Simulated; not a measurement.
# BHS (singlet): correlated methods under varied settings at distance B1–H3 = 2.150 Å

Aim: run BHS (singlet) at one geometry under a spread of methods and options, and see what each costs and gives.

Method: the settings change from run to run; program: unnamed code, Gaussian basis.

16 further runs of the same task are left out: 12 that didn't finish, 4 set aside as unsound or not needed.

## 1. What is computed

The geometry derives from a PBE0/def2-TZVP stationary point (not a proven minimum). One bond is set to the value named and the two fragments are kept rigid.

3 atoms, charge 0, spin multiplicity 1.

Atoms are counted from 1 here; the program's logs count them from 0.

Bond lengths: B1–S2 1.598 Å.

## 2. NEVPT4(SD)(2,5)/6-31G

File in.yaml:

```yaml
crystal:
  periodic: [false, false, false]
  atoms:
    - {symbol: B, position_ang: [0.000000, 0.000000, -0.184067]}
    - {symbol: S, position_ang: [0.000000, 0.000000, -1.781867]}
    - {symbol: H, position_ang: [0.000000, 0.000000, 1.965933]}
basis:
  gaussian: {orbitals: 6-31G, fitting: {mean_field: def2-universal-jkfit}}
correlation: {method: fic_nevpt4_sd, electrons: all, active_space: {window: {electrons: 2, orbitals: 5}}}
```

Launch:

```console
$ dft run in.yaml --threads 1 --pin off --events-out ev --progress --plain --max-ram 2393MiB
```

The program printed:

```text
Functional definition: HF
  name "HF"
  cite "Fock, Z. Phys. 61, 126 (1930) doi:10.1007/BF01340294"
  parent pbe
  exchange = exact_x
  correlation = 0
221 factors; integrals over basis functions are off by at most 1.4e-1 eV
mean field evaluation 1: about -11497.8925 eV, gradient 1.8e1 eV
mean field evaluation 2: about -11498.7477 eV, gradient 1.4e1 eV
mean field evaluation 4: about -11499.4116 eV, gradient 3.5e-1 eV
mean field evaluation 8: about -11499.4132 eV, gradient 1.9e-6 eV
mean field -11499.41321087 eV, -422.5956409173 hartree, gradient 1.9e-6 eV, S^2 0.000000; 0 other end points of the search recorded, 0 dependent functions left out; unrestricted orbitals would lower it
reference -11499.41321087 eV, -422.5956409173 hartree; 11, 11 occupied and 13, 13 virtual orbitals, 221 factors
state -11500.87229054 eV, -422.6492611060 hartree
state -11500.87229054 eV, -422.6492611060 hartree; corrected -11504.00357622 eV, -422.7643337326 hartree
Total energy: -11504.00357622 eV, -422.7643337326 hartree
```

Run time: 0.84 s. Hardware: 1 thread of Arm Neoverse V2, shared host.

From the report: 11 determinants; active occupations 1.79, 0.21, 0.00, 0.00, 0.00.

## 3. CCSDT on RHF/def2-SVP

File in.yaml:

```yaml
crystal:
  periodic: [false, false, false]
  atoms:
    - {symbol: B, position_ang: [0.000000, 0.000000, -0.184067]}
    - {symbol: S, position_ang: [0.000000, 0.000000, -1.781867]}
    - {symbol: H, position_ang: [0.000000, 0.000000, 1.965933]}
basis:
  gaussian: {orbitals: def2-SVP}
magnetization: {spin_polarized: false}
correlation: {method: ccsdt, electrons: outside_noble_gas}
scf: {lower_state_search: light}
```

Launched as before.

The program printed (excerpt; [...] marks lines left out):

```text
Functional definition: HF
  name "HF"
  cite "Fock, Z. Phys. 61, 126 (1930) doi:10.1007/BF01340294"
  parent pbe
[...]
598 factors; integrals over basis functions are off by at most 1.8e-7 eV
[...]
mean field -11497.25945548 eV, -422.5164918665 hartree, gradient 2.3e-6 eV, S^2 0.000000; 0 other end points of the search recorded, 0 dependent functions left out; unrestricted orbitals would lower it
6 core orbitals not correlated: weight in the atoms' cores, before any rotation towards them, 1.000 or more for the frozen orbitals, at most 0.000 for the correlated occupied ones
reference -11497.25945548 eV, -422.5164918665 hartree; 5, 5 occupied and 26, 26 virtual orbitals, 598 factors
second order -6.02126450 eV of doubles, -0.00000000 eV of singles
cycle   1  -6.32707017 eV  change   -3.1e-1 eV  update   1.3e-1
[...]
cycle  18  -7.25739359 eV  change   -1.3e-7 eV  update   2.2e-7
Total energy: -11504.51684907 eV, -422.7831961619 hartree
```

Run time: 1.5 s. Hardware: 1 thread of Arm Neoverse V2, shared host.

From the report: correlation -7.2574 eV; T1 0.025; largest double amplitude 0.28.

## 4. CISDTQ/STO-3G

File in.yaml:

```yaml
crystal:
  periodic: [false, false, false]
  atoms:
    - {symbol: B, position_ang: [0.000000, 0.000000, -0.184067]}
    - {symbol: S, position_ang: [0.000000, 0.000000, -1.781867]}
    - {symbol: H, position_ang: [0.000000, 0.000000, 1.965933]}
basis:
  gaussian: {orbitals: STO-3G}
correlation: {active_space: {ras: {orbitals: [5, 0, 4], electrons: 10, max_holes: 4, max_particles: 4}, fixed_orbitals: true}}
scf: {lower_state_search: full}
output: {forces: true}
```

Same command.

The program printed (excerpt; [...] marks lines left out):

```text
Functional definition: HF
  name "HF"
  cite "Fock, Z. Phys. 61, 126 (1930) doi:10.1007/BF01340294"
  parent pbe
[...]
170 factors; integrals over basis functions are off by at most 4.4e-5 eV
[...]
mean field -11371.38679299 eV, -417.8907568395 hartree, gradient 1.8e-6 eV, S^2 0.000000; 0 other end points of the search recorded, 0 dependent functions left out
reference -11371.38679299 eV, -417.8907568395 hartree; 11, 11 occupied and 4, 4 virtual orbitals, 170 factors
state -11376.58870609 eV, -418.0819236199 hartree
[...]
Total energy: -11376.58870609 eV, -418.0819236199 hartree
Atom 0 at     0.000000     0.000000    -0.184067 Å, force    -0.000000    -0.000000     2.299223 eV/Å
Atom 1 at     0.000000     0.000000    -1.781867 Å, force     0.000000     0.000000     1.035100 eV/Å
Atom 2 at     0.000000     0.000000     1.965933 Å, force     0.000000     0.000000    -3.334323 eV/Å
Dipole moment:    -0.000000     0.000000    -0.008226 e Å
```

It took 0.6 s on 1 thread of Arm Neoverse V2, shared host.

From the report: 2,125 determinants.

## 5. CCSDT(Q)/B on RHF/6-31G

File in.yaml:

```yaml
crystal:
  periodic: [false, false, false]
  atoms:
    - {symbol: B, position_ang: [0.000000, 0.000000, -0.184067]}
    - {symbol: S, position_ang: [0.000000, 0.000000, -1.781867]}
    - {symbol: H, position_ang: [0.000000, 0.000000, 1.965933]}
basis:
  gaussian: {orbitals: 6-31G}
magnetization: {spin_polarized: false}
correlation: {method: ccsdt_q_b, electrons: outside_noble_gas, diis_vectors: 12}
scf: {lower_state_search: off}
```

Launched as before.

The program printed (excerpt; [...] marks lines left out):

```text
Functional definition: HF
  name "HF"
  cite "Fock, Z. Phys. 61, 126 (1930) doi:10.1007/BF01340294"
  parent pbe
[...]
491 factors; integrals over basis functions are off by at most 6.7e-8 eV
[...]
mean field -11499.41310124 eV, -422.5956368884 hartree, gradient 2.9e-6 eV, S^2 0.000000; 0 other end points of the search recorded, 0 dependent functions left out
6 core orbitals not correlated: weight in the atoms' cores, before any rotation towards them, 1.000 or more for the frozen orbitals, at most 0.000 for the correlated occupied ones
reference -11499.41310124 eV, -422.5956368884 hartree; 5, 5 occupied and 13, 13 virtual orbitals, 491 factors
second order -3.63828411 eV of doubles, -0.00000000 eV of singles
cycle   1  -3.83114892 eV  change   -1.9e-1 eV  update   1.5e-1
[...]
cycle  16  -4.70444397 eV  change   -2.6e-8 eV  update   2.2e-7
perturbative correction 0.01731761 eV, 0.0006364104 hartree
Total energy: -11504.10022760 eV, -422.7678856052 hartree
Checks for a lower state left out: stability, starts, cluster_reference, orbital_swaps, neighbouring_geometries, increment
```

Run time: 0.78 s. Hardware: 1 thread of Arm Neoverse V2, shared host.

From the report: correlation -4.6871 eV; T1 0.028; largest double amplitude 0.30.

## 6. CASCI(4,5)/6-31G

Changes to in.yaml since step 5:

```diff
@@ -8,4 +8,2 @@
   gaussian: {orbitals: 6-31G}
-magnetization: {spin_polarized: false}
-correlation: {method: ccsdt_q_b, electrons: outside_noble_gas, diis_vectors: 12}
-scf: {lower_state_search: off}
+correlation: {active_space: {window: {electrons: 4, orbitals: 5}, fixed_orbitals: true}}
```

Launched as before.

The program printed:

```text
Functional definition: HF
  name "HF"
  cite "Fock, Z. Phys. 61, 126 (1930) doi:10.1007/BF01340294"
  parent pbe
  exchange = exact_x
  correlation = 0
298 factors; integrals over basis functions are off by at most 1.5e-4 eV
mean field evaluation 1: about -11497.8864 eV, gradient 1.8e1 eV
mean field evaluation 2: about -11497.8914 eV, gradient 1.8e1 eV
mean field evaluation 4: about -11499.3679 eV, gradient 2.2e0 eV
mean field evaluation 8: about -11499.4130 eV, gradient 1.3e-4 eV
mean field -11499.41296213 eV, -422.5956317764 hartree, gradient 3.0e-6 eV, S^2 0.000000; 0 other end points of the search recorded, 0 dependent functions left out
reference -11499.41296213 eV, -422.5956317764 hartree; 11, 11 occupied and 13, 13 virtual orbitals, 298 factors
state -11500.20468463 eV, -422.6247270413 hartree
Total energy: -11500.20468463 eV, -422.6247270413 hartree
```

Wall time 0.12 s (1 thread of Arm Neoverse V2, shared host).

From the report: 28 determinants; active occupations 1.96, 1.96, 0.04, 0.04, 0.00.

## 7. CASSCF(2,7)/6-31G

Changes to in.yaml since step 6:

```diff
@@ -8,2 +8,6 @@
   gaussian: {orbitals: 6-31G}
-correlation: {active_space: {window: {electrons: 4, orbitals: 5}, fixed_orbitals: true}}
+hamiltonian: {pseudopotentials: {relativity: scalar}}
+correlation: {active_space: {window: {electrons: 2, orbitals: 7}}}
+accuracy: high
+scf: {lower_state_search: off}
+output: {forces: true}
```

Same command.

The program printed (excerpt; [...] marks lines left out):

```text
Functional definition: HF
  name "HF"
  cite "Fock, Z. Phys. 61, 126 (1930) doi:10.1007/BF01340294"
  parent pbe
[...]
500 factors; integrals over basis functions are off by at most 3.6e-9 eV
[...]
mean field -11525.84572379 eV, -423.5670178505 hartree, gradient 2.6e-8 eV, S^2 0.000000; 0 other end points of the search recorded, 0 dependent functions left out
reference -11525.84572379 eV, -423.5670178505 hartree; 11, 11 occupied and 13, 13 virtual orbitals, 500 factors
state -11526.27238100 eV, -423.5826972138 hartree
[...]
WARN: the results are in doubt because the forces break the atoms' symmetry
Total energy: -11526.27238100 eV, -423.5826972138 hartree
Relativity: scalar
Atom 0 at     0.000000     0.000000    -0.184067 Å, force    -0.202597    -0.033286     6.453692 eV/Å
Atom 1 at     0.000000     0.000000    -1.781867 Å, force     0.116224     0.019095    -2.068894 eV/Å
Atom 2 at     0.000000     0.000000     1.965933 Å, force     0.086373     0.014191    -4.384798 eV/Å
Dipole moment:     0.019271     0.003166     0.349628 e Å
In doubt: the forces break the atoms' symmetry
Checks for a lower state left out: stability, starts, cluster_reference, orbital_swaps, neighbouring_geometries, increment
```

Wall time 1.1 s (1 thread of Arm Neoverse V2, shared host).

From the report: 49 determinants; active occupations 1.96, 0.04, 0.00, 0.00, 0.00, 0.00, 0.00. The program marks this result as in doubt; its last lines say why.

## 8. MRCISD+Q(6,3)/6-31G

File in.yaml:

```yaml
crystal:
  periodic: [false, false, false]
  atoms:
    - {symbol: B, position_ang: [0.000000, 0.000000, -0.184067]}
    - {symbol: S, position_ang: [0.000000, 0.000000, -1.781867]}
    - {symbol: H, position_ang: [0.000000, 0.000000, 1.965933]}
basis:
  gaussian: {orbitals: 6-31G}
correlation: {method: fic_mrcisd_q, electrons: all, active_space: {window: {electrons: 6, orbitals: 3}}}
```

The command is unchanged.

The program printed (excerpt; [...] marks lines left out):

```text
Functional definition: HF
  name "HF"
  cite "Fock, Z. Phys. 61, 126 (1930) doi:10.1007/BF01340294"
  parent pbe
[...]
298 factors; integrals over basis functions are off by at most 1.5e-4 eV
[...]
mean field -11499.41296213 eV, -422.5956317764 hartree, gradient 3.0e-6 eV, S^2 0.000000; 0 other end points of the search recorded, 0 dependent functions left out; unrestricted orbitals would lower it
reference -11499.41296213 eV, -422.5956317764 hartree; 11, 11 occupied and 13, 13 virtual orbitals, 298 factors
state -11499.41296213 eV, -422.5956317764 hartree
contracted CI cycle   1: correlation 0.00000000 eV, 0.0000000000 hartree, residual 1.43e1 eV
contracted CI cycle   2: correlation -3.57140025 eV, -0.1312465385 hartree, residual 3.60e0 eV
contracted CI cycle   3: correlation -3.99493703 eV, -0.1468112279 hartree, residual 1.85e0 eV
contracted CI cycle   4: correlation -4.10640514 eV, -0.1509076055 hartree, residual 7.58e-1 eV
contracted CI cycle   5: correlation -4.11973852 eV, -0.1513975983 hartree, residual 2.64e-1 eV
contracted CI cycle   6: correlation -4.12111301 eV, -0.1514481096 hartree, residual 9.30e-2 eV
contracted CI cycle   7: correlation -4.12135834 eV, -0.1514571253 hartree, residual 4.33e-2 eV
contracted CI cycle   8: correlation -4.12139936 eV, -0.1514586327 hartree, residual 1.69e-2 eV
contracted CI cycle   9: correlation -4.12140434 eV, -0.1514588158 hartree, residual 6.33e-3 eV
contracted CI cycle  10: correlation -4.12140512 eV, -0.1514588444 hartree, residual 2.43e-3 eV
contracted CI cycle  11: correlation -4.12140524 eV, -0.1514588489 hartree, residual 1.04e-3 eV
state -11499.41296213 eV, -422.5956317764 hartree; corrected -11504.18104751 eV, -422.7708556818 hartree
WARN: 3 active orbitals are nearly empty or full. The corrections depend on them more than the energy does, and are more stable in an active space without them
Total energy: -11504.18104751 eV, -422.7708556818 hartree
```

It took 0.54 s on 1 thread of Arm Neoverse V2, shared host.

From the report: 1 determinant; active occupations 2.00, 2.00, 2.00. The report marks this result as in doubt.

## 9. CCSD(T) on RHF/STO-3G

Changes to in.yaml since step 8:

```diff
@@ -7,3 +7,5 @@
 basis:
-  gaussian: {orbitals: 6-31G}
-correlation: {method: fic_mrcisd_q, electrons: all, active_space: {window: {electrons: 6, orbitals: 3}}}
+  gaussian: {orbitals: STO-3G}
+magnetization: {spin_polarized: false}
+correlation: {method: ccsd_t, electrons: outside_noble_gas}
+output: {forces: true}
```

The command is unchanged.

The program printed (excerpt; [...] marks lines left out):

```text
Functional definition: HF
  name "HF"
  cite "Fock, Z. Phys. 61, 126 (1930) doi:10.1007/BF01340294"
  parent pbe
[...]
170 factors; integrals over basis functions are off by at most 4.4e-5 eV
[...]
mean field -11371.38679299 eV, -417.8907568395 hartree, gradient 1.8e-6 eV, S^2 0.000000; 0 other end points of the search recorded, 0 dependent functions left out; unrestricted orbitals would lower it
unrestricted determinant -11373.08687079 eV, -417.9532335465 hartree, S^2 1.0276
6 core orbitals not correlated: weight in the atoms' cores, before any rotation towards them, 1.000 or more for the frozen orbitals, at most 0.000 for the correlated occupied ones
reference -11371.38679299 eV, -417.8907568395 hartree; 5, 5 occupied and 4, 4 virtual orbitals, 170 factors
second order -3.89616588 eV of doubles, -0.00000000 eV of singles
cycle   1  -4.05555945 eV  change   -4.9e-1 eV  update   1.6e-1
[...]
cycle  11  -4.99802965 eV  change   -2.2e-6 eV  update   4.7e-6
perturbative correction -0.26167180 eV, -0.0096162613 hartree
WARN: these amplitudes may be one of several solutions (largest doubles amplitude 0.36, level shift 1.56 eV)
[...]
Total energy: -11376.64649444 eV, -418.0840473028 hartree
Atom 0 at     0.000000     0.000000    -0.184067 Å, force     0.000000    -0.000000     2.377690 eV/Å
Atom 1 at     0.000000     0.000000    -1.781867 Å, force    -0.000000     0.000000     0.819298 eV/Å
Atom 2 at     0.000000     0.000000     1.965933 Å, force    -0.000000     0.000000    -3.196988 eV/Å
Dipole moment:     0.000000    -0.000000    -0.003898 e Å
```

Run time: 0.21 s. Hardware: 1 thread of Arm Neoverse V2, shared host.

From the report: correlation -5.2597 eV; T1 0.033; largest double amplitude 0.36. The report flags that the cluster equations may have other roots.

## 10. MRCISD+Q(2,2)/cc-pVDZ

File in.yaml:

```yaml
crystal:
  periodic: [false, false, false]
  atoms:
    - {symbol: B, position_ang: [0.000000, 0.000000, -0.184067]}
    - {symbol: S, position_ang: [0.000000, 0.000000, -1.781867]}
    - {symbol: H, position_ang: [0.000000, 0.000000, 1.965933]}
basis:
  gaussian: {orbitals: cc-pVDZ}
correlation: {method: fic_mrcisd_q, electrons: valence, active_space: {window: {electrons: 2, orbitals: 2}, states: [{multiplicity: 1, weights: [1, 1]}], root: 0}}
```

The command is unchanged.

The program printed (excerpt; [...] marks lines left out):

```text
Functional definition: HF
  name "HF"
  cite "Fock, Z. Phys. 61, 126 (1930) doi:10.1007/BF01340294"
  parent pbe
[...]
668 factors; integrals over basis functions are off by at most 2.1e-7 eV
[...]
mean field -11501.29443873 eV, -422.6647747659 hartree, gradient 2.8e-6 eV, S^2 0.000000; 0 other end points of the search recorded, 0 dependent functions left out; unrestricted orbitals would lower it
reference -11501.29443873 eV, -422.6647747659 hartree; 11, 11 occupied and 26, 26 virtual orbitals, 668 factors
state -11500.75843280 eV, -422.6450769114 hartree
state -11497.14856624 eV, -422.5124167622 hartree
contracted CI cycle   1: correlation 0.00000000 eV, 0.0000000000 hartree, residual 1.86e1 eV
contracted CI cycle   2: correlation -6.12846137 eV, -0.2252168015 hartree, residual 3.87e0 eV
contracted CI cycle   3: correlation -6.51555197 eV, -0.2394421185 hartree, residual 1.45e0 eV
[...]
contracted CI cycle   2: correlation -5.68444780 eV, -0.2088996034 hartree, residual 3.73e0 eV
contracted CI cycle   3: correlation -6.00708759 eV, -0.2207563972 hartree, residual 1.31e0 eV
contracted CI cycle   4: correlation -6.06114418 eV, -0.2227429404 hartree, residual 5.22e-1 eV
contracted CI cycle   5: correlation -6.06853424 eV, -0.2230145200 hartree, residual 1.80e-1 eV
contracted CI cycle   6: correlation -6.06923645 eV, -0.2230403257 hartree, residual 5.48e-2 eV
contracted CI cycle   7: correlation -6.06930250 eV, -0.2230427529 hartree, residual 1.67e-2 eV
contracted CI cycle   8: correlation -6.06930976 eV, -0.2230430197 hartree, residual 5.59e-3 eV
contracted CI cycle   9: correlation -6.06931057 eV, -0.2230430495 hartree, residual 1.88e-3 eV
contracted CI cycle  10: correlation -6.06931067 eV, -0.2230430534 hartree, residual 7.39e-4 eV
state -11497.14856624 eV, -422.5124167622 hartree; corrected -11504.38215132 eV, -422.7782461108 hartree
Total energy: -11508.61333023 eV, -422.9337390677 hartree
```

Run time: 1.1 s. Hardware: 1 thread of Arm Neoverse V2, shared host.

From the report: 2 determinants; active occupations (of the averaged states) 1.50, 0.50.

## 11. All runs side by side

Where basis and cores are those of an earlier FCI/6-31G run (-11504.1072 eV), and the state is the same kind, the miss against it is given. † marks a result that the program doubts.

```csv
level,correlated,functions,energy (eV),from FCI (meV),time
"NEVPT4(SD)(2,5)/6-31G",all,24,-11504.0036,,0.84 s
CCSDT on RHF/def2-SVP,outside noble gas,37,-11504.5168,,1.5 s
CISDTQ/STO-3G,outside noble gas,15,-11376.5887,,0.6 s
CCSDT(Q)/B on RHF/6-31G,outside noble gas,24,-11504.1002,7.0,0.78 s
"CASCI(4,5)/6-31G",,24,-11500.2047,3902.5,0.12 s
"CASSCF(2,7)/6-31G (relativity set) †",,24,-11526.2724,,1.1 s
"MRCISD+Q(6,3)/6-31G †",all,24,-11504.1810,,0.54 s
CCSD(T) on RHF/STO-3G †,outside noble gas,15,-11376.6465,,0.21 s
"MRCISD+Q(2,2)/cc-pVDZ (lowest root of an average)",valence,37,-11508.6133,,1.1 s
```

## 12. Results

```
quantity                         value
    runs                             9
quickest      CASCI(4,5)/6-31G, 0.12 s
 slowest  CCSDT on RHF/def2-SVP, 1.5 s
```

Total energies in different bases, with other cores or another treatment of relativity can't be set against each other. CCSDT on RHF/def2-SVP took 13 times as long as CASCI(4,5)/6-31G; the jobs differ in more than the method. Hartree-Fock, CASSCF and CASCI lack dynamic correlation by design.
